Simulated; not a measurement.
# PHS₂ (triplet): relaxing a cheap start

Where does this start of PHS₂ (triplet) end when it is relaxed?

Computed with an electronic-structure code, Gaussian basis. Level: UKS PBE0/def2-TZVP.

**1. The starting structure**

4 atoms, charge 0, spin multiplicity 3.

Atoms are counted from 1 here; the program's logs count them from 0.

Bond lengths: S1–P2 2.005 Å, P2–S3 2.118 Å, S3–H4 1.332 Å. Angles: S1–P2–S3 103.4°, P2–S3–H4 93.1°.

The start was built by rule and, where that kept it together, relaxed with GFN2-xTB. Sticks and bond lists go by distance. 

**2. The run**

in.yaml reads:

```yaml
crystal:
  periodic: [false, false, false]
  atoms:
    - {symbol: S, position_ang: [-1.600552, -0.494581, -0.004728]}
    - {symbol: P, position_ang: [-0.113303, 0.849939, 0.008376]}
    - {symbol: S, position_ang: [1.633127, -0.348646, -0.003575]}
    - {symbol: H, position_ang: [2.445465, 0.706662, 0.006741]}
basis:
  gaussian: {orbitals: def2-TZVP}
magnetization: {spin_polarized: true, initial_magnetization: 2}
hamiltonian: {xc: pbe0}
relax: {f_tol: 0.004, max_steps: 80}
```

The run is started by

```console
dft run in.yaml --threads 1 --pin off --events-out ev --progress --plain --max-ram 2176MiB
```

Log:

```text
Functional definition: PBE0
  name "PBE0"
  cite "Adamo & Barone, J. Chem. Phys. 110, 6158 (1999) doi:10.1063/1.478522"
  cite "Perdew, Burke & Ernzerhof, Phys. Rev. Lett. 77, 3865 (1996) doi:10.1103/PhysRevLett.77.3865"
  parent pbe
  parameter a = 0.25
  parameter kappa = 0.804
  parameter beta = 0.06672455060314922
  exchange = (1 - a)*pbe_x(kappa = kappa, mu = beta*pi^2/3) + a*exact_x
  correlation = pbe_c(beta = beta)
868 factors; their error is unknown
mean field evaluation 1: about -30964.1741 eV, gradient 8.8e0 eV
mean field evaluation 2: about -30964.2192 eV, gradient 9.7e0 eV
mean field evaluation 4: about -30964.7358 eV, gradient 1.4e0 eV
mean field evaluation 8: about -30964.7545 eV, gradient 1.0e-1 eV
mean field evaluation 16: about -30964.8118 eV, gradient 1.3e-3 eV
mean field -30964.81183286 eV, -1137.9358461542 hartree, gradient 1.4e-5 eV, S^2 2.012725; 1 other end points of the search recorded, 0 dependent functions left out
the calculation of the forces begins
reference -30964.81185518 eV, -1137.9358469746 hartree; 25, 23 occupied and 92, 94 virtual orbitals, 868 factors
relax step   1: F+E_penalty+E_count = -30964.81183286 eV  Δ(F+E_penalty+E_count) = +0.000e0 eV  max|allowed force component| = 3.015e-1 eV/Å  Δτ_max = 0.0000 Å  (54 SCF iters, accepted)
these checks for a lower state are left out or cut short: starts, cluster_reference, orbital_swaps, neighbouring_geometries, increment
868 factors; their error is unknown
mean field evaluation 32: about -30964.7572 eV, gradient 2.5e-3 eV
mean field -30964.81381267 eV, -1137.9359189109 hartree, gradient 1.3e-5 eV, S^2 2.012589; 0 other end points of the search recorded, 0 dependent functions left out
the calculation of the forces begins
reference -30964.81383493 eV, -1137.9359197290 hartree; 25, 23 occupied and 92, 94 virtual orbitals, 868 factors
relax step   2: F+E_penalty+E_count = -30964.81381267 eV  Δ(F+E_penalty+E_count) = -1.980e-3 eV  max|allowed force component| = 1.241e-1 eV/Å  Δτ_max = 0.0203 Å  (42 SCF iters, accepted)
these checks for a lower state are left out or cut short: starts, cluster_reference, orbital_swaps, neighbouring_geometries, increment
868 factors; their error is unknown
mean field -30964.81479264 eV, -1137.9359549242 hartree, gradient 1.3e-5 eV, S^2 2.012608; 0 other end points of the search recorded, 0 dependent functions left out
the calculation of the forces begins
reference -30964.81481494 eV, -1137.9359557438 hartree; 25, 23 occupied and 92, 94 virtual orbitals, 868 factors
relax step   3: F+E_penalty+E_count = -30964.81479264 eV  Δ(F+E_penalty+E_count) = -9.800e-4 eV  max|allowed force component| = 4.219e-2 eV/Å  Δτ_max = 0.0118 Å  (43 SCF iters, accepted)
these checks for a lower state are left out or cut short: starts, cluster_reference, orbital_swaps, neighbouring_geometries, increment
868 factors; their error is unknown
mean field -30964.81486136 eV, -1137.9359574497 hartree, gradient 2.5e-5 eV, S^2 2.012608; 0 other end points of the search recorded, 0 dependent functions left out
the calculation of the forces begins
reference -30964.81488368 eV, -1137.9359582697 hartree; 25, 23 occupied and 92, 94 virtual orbitals, 868 factors
relax step   4: F+E_penalty+E_count = -30964.81486136 eV  Δ(F+E_penalty+E_count) = -6.872e-5 eV  max|allowed force component| = 4.403e-3 eV/Å  Δτ_max = 0.0029 Å  (35 SCF iters, accepted)
these checks for a lower state are left out or cut short: starts, cluster_reference, orbital_swaps, neighbouring_geometries, increment
868 factors; their error is unknown
mean field -30964.81486223 eV, -1137.9359574816 hartree, gradient 1.9e-5 eV, S^2 2.012610; 0 other end points of the search recorded, 0 dependent functions left out
the calculation of the forces begins
reference -30964.81488454 eV, -1137.9359583015 hartree; 25, 23 occupied and 92, 94 virtual orbitals, 868 factors
relax step   5: F+E_penalty+E_count = -30964.81486223 eV  Δ(F+E_penalty+E_count) = -8.666e-7 eV  max|allowed force component| = 2.875e-4 eV/Å  Δτ_max = 0.0002 Å  (31 SCF iters, accepted)
868 factors; their error is unknown
mean field evaluation 64: about -30964.7384 eV, gradient 1.4e0 eV
mean field -30964.81486223 eV, -1137.9359574816 hartree, gradient 1.9e-5 eV, S^2 2.012610; 2 other end points of the search recorded, 0 dependent functions left out
the calculation of the forces begins
reference -30964.81488454 eV, -1137.9359583015 hartree; 25, 23 occupied and 92, 94 virtual orbitals, 868 factors
Total energy: -30964.81488454 eV, -1137.9359583015 hartree
Atom 0 at    -1.599874    -0.492772    -0.004710 Å, force    -0.000287     0.000079     0.000001 eV/Å
Atom 1 at    -0.105703     0.847182     0.008348 Å, force     0.000169    -0.000257    -0.000003 eV/Å
Atom 2 at     1.627984    -0.355606    -0.003643 Å, force     0.000157     0.000164     0.000002 eV/Å
Atom 3 at     2.442329     0.714570     0.006819 Å, force    -0.000039     0.000014     0.000000 eV/Å
Dipole moment:     0.256508     0.140861     0.001364 e Å
```

It took 35 s on 1 thread of Arm Neoverse V2, shared host; peak memory 0.28 GiB.

Step by step:

| step | energy from step 1 (eV) | largest force component (eV/Å) |
| --- | --- | --- |
| 1 | 0.0000 | 0.3015 |
| 2 | -0.0020 | 0.1241 |
| 3 | -0.0030 | 0.0422 |
| 4 | -0.0030 | 0.0044 |
| 5 | -0.0030 | 0.0003 |

Distances of close pairs at the start and the end, largest changes first:

| bond | before (Å) | after (Å) | change (Å) |
| --- | --- | --- | --- |
| S3–H4 | 1.332 | 1.345 | +0.013 |
| P2–S3 | 2.118 | 2.110 | -0.008 |
| S1–P2 | 2.005 | 2.007 | +0.002 |

Mulliken charges at the end point, from the report:

| atom | value (e) |
| --- | --- |
| S1 | -0.12 |
| P2 | 0.12 |
| S3 | -0.18 |
| H4 | 0.18 |

At the end: Bond lengths: S1–P2 2.007 Å, P2–S3 2.110 Å, S3–H4 1.345 Å. Angles: S1–P2–S3 103.4°, P2–S3–H4 92.5°.

**3. Summary of results**

| quantity | value |
| --- | --- |
| steps | 5 |
| energy gained | 0.003 eV |
| shift from the start (rms) | 0.007 Å |
| total energy | -30964.8149 eV |
| dipole moment | 1.41 D |
| ⟨S²⟩ | 2.013 |

The bonds of the start are those of the end. S3–H4 went from 1.332 to 1.345 Å. No vibrations were run, so this is a stationary point, not a proven minimum, and this spin need not be the ground state's.
